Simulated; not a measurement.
**AlF− (doublet): correlated methods under varied settings**

What do other methods and options give for AlF− (doublet) at this geometry, and how long do they take?

Program: an electronic-structure code, Gaussian basis. Level of theory: the settings change from run to run. These are calculated values, not measurements.

24 further runs of the same task are left out: 10 for a known fault of the program, 4 that didn't finish, 10 set aside as unsound or not needed. Runs told in other sessions of the task aren't counted.

## Step 1: The system

The geometry is a PBE0/def2-TZVPD stationary point (not a proven minimum).

2 atoms, charge -1, spin multiplicity 2.

Atoms are counted from 1 here; the program's logs count them from 0.

Bond lengths: Al1–F2 1.734 Å.

## Step 2: CASSCF(1,5)/cc-pVDZ

in.yaml

```yaml
crystal:
  periodic: [false, false, false]
  atoms:
    - {symbol: Al, position_ang: [0.000000, 0.000000, 0.000000]}
    - {symbol: F, position_ang: [0.000000, 0.000000, 1.734200]}
basis:
  gaussian: {orbitals: cc-pVDZ}
total_charge: -1
magnetization: {spin_polarized: false, initial_magnetization: 1}
correlation: {active_space: {window: {electrons: 1, orbitals: 5}}}
output: {forces: true}
```

The run is started by

```console
$ dft run in.yaml --threads 1 --pin off --events-out ev --progress --plain --max-ram 2393MiB
```

The program printed:

```text
Functional definition: HF
  name "HF"
  cite "Fock, Z. Phys. 61, 126 (1930) doi:10.1007/BF01340294"
  parent pbe
  exchange = exact_x
  correlation = 0
311 factors; integrals over basis functions are off by at most 9.2e-4 eV
mean field evaluation 1: about -9288.3172 eV, gradient 2.6e1 eV
mean field evaluation 2: about -9288.4202 eV, gradient 2.5e1 eV
mean field evaluation 4: about -9289.5704 eV, gradient 1.0e0 eV
mean field evaluation 8: about -9289.5832 eV, gradient 2.1e-1 eV
mean field evaluation 16: about -9289.4271 eV, gradient 2.8e0 eV
mean field -9289.58384789 eV, -341.3859097040 hartree, gradient 1.9e-6 eV, S^2 0.750000; 2 other end points of the search recorded, 0 dependent functions left out
reference -9289.58384789 eV, -341.3859097040 hartree; 12, 11 occupied and 20, 21 virtual orbitals, 311 factors
state -9289.58384789 eV, -341.3859097040 hartree
the calculation of the forces begins
Total energy: -9289.58384789 eV, -341.3859097040 hartree
Atom 0 at     0.000000     0.000000     0.000000 Å, force    -0.000000    -0.000000    -0.404630 eV/Å
Atom 1 at     0.000000     0.000000     1.734200 Å, force     0.000000     0.000000     0.404630 eV/Å
Dipole moment:    -0.000000     0.000000     0.433396 e Å
```

Wall time 0.3 s (1 thread of Intel Xeon 6975P-C, shared host).

From the report: 5 determinants; active occupations 1.00, 0.00, 0.00, 0.00, 0.00. With so small a space the active step adds no correlation: the energy is the mean field's.

## Step 3: CCSD(T) on UHF/def2-SVP

in.yaml

```yaml
crystal:
  periodic: [false, false, false]
  atoms:
    - {symbol: Al, position_ang: [0.000000, 0.000000, 0.000000]}
    - {symbol: F, position_ang: [0.000000, 0.000000, 1.734200]}
basis:
  gaussian: {orbitals: def2-SVP}
total_charge: -1
magnetization: {spin_polarized: true, initial_magnetization: 1}
correlation: {method: ccsd_t, electrons: outside_noble_gas}
```

The command is unchanged.

The program printed (excerpt; [...] marks lines left out):

```text
Functional definition: HF
  name "HF"
  cite "Fock, Z. Phys. 61, 126 (1930) doi:10.1007/BF01340294"
  parent pbe
[...]
286 factors; integrals over basis functions are off by at most 7.4e-4 eV
[...]
mean field -9285.05981978 eV, -341.2196547374 hartree, gradient 7.6e-6 eV, S^2 0.765698; 5 other end points of the search recorded, 0 dependent functions left out
determinant -9285.05981978 eV, -341.2196547374 hartree, with singles and doubles -9291.72001441 eV, -341.4644123757 hartree
determinant -9282.47452218 eV, -341.1246468030 hartree, with singles and doubles -9289.41760501 eV, -341.3798003908 hartree
determinant -9281.64706622 eV, -341.0942383572 hartree, with singles and doubles -9288.93857053 eV, -341.3621961983 hartree
6 core orbitals not correlated: weight in the atoms' cores, before any rotation towards them, 1.000 or more for the frozen orbitals, at most 0.000 for the correlated occupied ones
reference -9285.05981978 eV, -341.2196547374 hartree; 6, 5 occupied and 20, 21 virtual orbitals, 286 factors
second order -6.30341717 eV of doubles, -0.00000000 eV of singles
cycle   1  -6.66082156 eV  change   -6.3e-4 eV  update   7.5e-4
[...]
cycle   7  -6.66093675 eV  change   -1.9e-6 eV  update   1.9e-6
perturbative correction -0.09859048 eV, -0.0036231332 hartree
Total energy: -9291.81934701 eV, -341.4680627813 hartree
```

Wall time 0.78 s (1 thread of Intel Xeon 6975P-C, shared host).

From the report: ⟨S²⟩ of the determinant 0.766 (pure doublet: 0.75); correlation -6.7595 eV; T1 0.018; largest double amplitude 0.12.

## Step 4: BCCD/aug-cc-pVDZ

in.yaml

```yaml
crystal:
  periodic: [false, false, false]
  atoms:
    - {symbol: Al, position_ang: [0.000000, 0.000000, 0.000000]}
    - {symbol: F, position_ang: [0.000000, 0.000000, 1.734200]}
basis:
  gaussian: {orbitals: aug-cc-pVDZ}
total_charge: -1
magnetization: {spin_polarized: false, initial_magnetization: 1}
hamiltonian: {xc: {name: r2SCAN}}
correlation: {method: bccd, electrons: valence}
```

The command is unchanged.

The program printed (excerpt; [...] marks lines left out):

```text
Functional definition: r2SCAN
  name "r2SCAN"
  cite "Furness, Kaplan, Ning, Perdew & Sun, J. Phys. Chem. Lett. 11, 8208 (2020) doi:10.1021/acs.jpclett.0c02405"
  cite "Furness, Kaplan, Ning, Perdew & Sun, J. Phys. Chem. Lett. 11, 9248 (2020) doi:10.1021/acs.jpclett.0c03077"
  parent r2scan
[...]
482 factors; integrals over basis functions are off by at most 6.1e-4 eV
[...]
mean field -9313.76284450 eV, -342.2744714402 hartree, gradient 2.4e-6 eV, S^2 0.750000; 10 other end points of the search recorded, 0 dependent functions left out
[...]
6 core orbitals not correlated: weight in the atoms' cores, before any rotation towards them, 1.000 or more for the frozen orbitals, at most 0.000 for the correlated occupied ones
reference -9290.28679703 eV, -341.4117426084 hartree; 6, 5 occupied and 38, 39 virtual orbitals, 482 factors
second order -7.53346190 eV of doubles, -0.22721195 eV of singles
cycle   1  -7.43043581 eV  change    3.2e-1 eV  update   1.1e-1
[...]
cycle  12  -7.80229811 eV  change   -6.6e-6 eV  update   8.9e-6
Total energy: -9298.08909514 eV, -341.6984717752 hartree
```

Run time: 7.5 s. Hardware: 1 thread of Intel Xeon 6975P-C, shared host.

From the report: correlation -7.8023 eV; largest double amplitude 0.11.

## Step 5: CCSD on UHF/def2-SVP

in.yaml

```yaml
crystal:
  periodic: [false, false, false]
  atoms:
    - {symbol: Al, position_ang: [0.000000, 0.000000, 0.000000]}
    - {symbol: F, position_ang: [0.000000, 0.000000, 1.734200]}
basis:
  gaussian: {orbitals: def2-SVP}
total_charge: -1
magnetization: {spin_polarized: true, initial_magnetization: 1}
correlation: {method: ccsd, electrons: outside_noble_gas}
accuracy: high
output: {forces: true}
```

The command is unchanged.

The program printed (excerpt; [...] marks lines left out):

```text
Functional definition: HF
  name "HF"
  cite "Fock, Z. Phys. 61, 126 (1930) doi:10.1007/BF01340294"
  parent pbe
[...]
519 factors; integrals over basis functions are off by at most 3.9e-9 eV
[...]
mean field -9285.05992888 eV, -341.2196587467 hartree, gradient 2.4e-8 eV, S^2 0.765699; 5 other end points of the search recorded, 0 dependent functions left out
determinant -9285.05992888 eV, -341.2196587467 hartree, with singles and doubles -9291.72015282 eV, -341.4644174621 hartree
determinant -9282.47474483 eV, -341.1246549851 hartree, with singles and doubles -9289.41784238 eV, -341.3798091138 hartree
determinant -9281.64718356 eV, -341.0942426693 hartree, with singles and doubles -9288.93868860 eV, -341.3622005374 hartree
6 core orbitals not correlated: weight in the atoms' cores, before any rotation towards them, 1.000 or more for the frozen orbitals, at most 0.000 for the correlated occupied ones
reference -9285.05992888 eV, -341.2196587467 hartree; 6, 5 occupied and 20, 21 virtual orbitals, 519 factors
second order -6.30346239 eV of doubles, -0.00000000 eV of singles
cycle   1  -6.66085067 eV  change   -6.3e-4 eV  update   7.5e-4
[...]
cycle  17  -6.66096350 eV  change   7.3e-13 eV  update  3.0e-10
[...]
Total energy: -9291.72089238 eV, -341.4644446405 hartree
Atom 0 at     0.000000     0.000000     0.000000 Å, force    -0.000000     0.000000    -0.189116 eV/Å
Atom 1 at     0.000000     0.000000     1.734200 Å, force     0.000000    -0.000000     0.189116 eV/Å
Dipole moment:     0.000000    -0.000000     0.447532 e Å
```

Run time: 1.6 s. Hardware: 1 thread of Intel Xeon 6975P-C, shared host.

From the report: ⟨S²⟩ of the determinant 0.766 (pure doublet: 0.75); correlation -6.6610 eV; T1 0.018; largest double amplitude 0.12.

## Step 6: BCCD(T) on UHF/6-31++G**

in.yaml: that of step 5 with these lines changed.

```diff
@@ -6,6 +6,6 @@
 basis:
-  gaussian: {orbitals: def2-SVP}
+  gaussian: {orbitals: "6-31++G**"}
 total_charge: -1
 magnetization: {spin_polarized: true, initial_magnetization: 1}
-correlation: {method: ccsd, electrons: outside_noble_gas}
+correlation: {method: bccd_t, electrons: all}
 accuracy: high
```

The command is unchanged.

The program printed (excerpt; [...] marks lines left out):

```text
Functional definition: HF
  name "HF"
  cite "Fock, Z. Phys. 61, 126 (1930) doi:10.1007/BF01340294"
  parent pbe
[...]
664 factors; integrals over basis functions are off by at most 3.7e-9 eV
[...]
mean field -9289.84407840 eV, -341.3954729987 hartree, gradient 2.9e-8 eV, S^2 0.762640; 12 other end points of the search recorded, 0 dependent functions left out
determinant -9289.84407840 eV, -341.3954729987 hartree, with singles and doubles -9296.75260292 eV, -341.6493565920 hartree
determinant -9288.68490709 eV, -341.3528742386 hartree, with singles and doubles -9295.74040599 eV, -341.6121590409 hartree
determinant -9288.51248293 eV, -341.3465377676 hartree, with singles and doubles -9295.58853682 eV, -341.6065779519 hartree
determinant -9287.33709169 eV, -341.3033429364 hartree, with singles and doubles -9294.42745926 eV, -341.5639091388 hartree
determinant -9286.87777915 eV, -341.2864635121 hartree, with singles and doubles -9293.69073119 eV, -341.5368348813 hartree
determinant -9286.38464423 eV, -341.2683411379 hartree, with singles and doubles -9292.75371623 eV, -341.5024002167 hartree
reference -9289.84407840 eV, -341.3954729987 hartree; 12, 11 occupied and 30, 31 virtual orbitals, 664 factors
second order -6.62142809 eV of doubles, -0.00000000 eV of singles
cycle   1  -6.88196957 eV  change    2.7e-2 eV  update   1.4e-2
[...]
cycle  21  -6.87738158 eV  change  -3.3e-10 eV  update   1.7e-9
perturbative correction -0.19694462 eV, -0.0072375813 hartree
[...]
Total energy: -9296.91840460 eV, -341.6554496914 hartree
Atom 0 at     0.000000     0.000000     0.000000 Å, force    -0.000000    -0.000000    -0.322866 eV/Å
Atom 1 at     0.000000     0.000000     1.734200 Å, force     0.000000     0.000000     0.322866 eV/Å
Dipole moment:     0.000000     0.000000     0.424851 e Å
```

It took 19 s on 1 thread of Intel Xeon 6975P-C, shared host; peak memory 0.37 GiB.

From the report: ⟨S²⟩ of the determinant 0.763 (pure doublet: 0.75); correlation -7.0743 eV; largest double amplitude 0.09.

## Step 7: The runs in one table

Where basis and cores are those of an earlier UCCSDT(Q)/aug-cc-pVDZ run (-9298.3930 eV), and the records show the same count of frozen orbitals and kind of state, the miss against it is given; a blank cell means that this couldn't be shown.

```tsv
level	correlated	functions	energy (eV)	from UCCSDT(Q) (meV)	time
CASSCF(1,5)/cc-pVDZ		32	-9289.5838		0.3 s
CCSD(T) on UHF/def2-SVP	outside noble gas	32	-9291.8193		0.78 s
BCCD/aug-cc-pVDZ (on r2SCAN orbitals)	valence	50	-9298.0891	303.9	7.5 s
CCSD on UHF/def2-SVP	outside noble gas	32	-9291.7209		1.6 s
BCCD(T) on UHF/6-31++G**	all	42	-9296.9184		19 s
```

## Step 8: What came out

| quantity | value |
| --- | --- |
| runs | 5 |
| quickest | CASSCF(1,5)/cc-pVDZ, 0.3 s |
| slowest | BCCD(T) on UHF/6-31++G**, 19 s |

**Reading.** Total energies in different bases, with other cores or another treatment of relativity can't be set against each other. BCCD(T) on UHF/6-31++G** took 63 times as long as CASSCF(1,5)/cc-pVDZ; the jobs differ in more than the method. Cores frozen from Kohn-Sham orbitals shift the total energy.
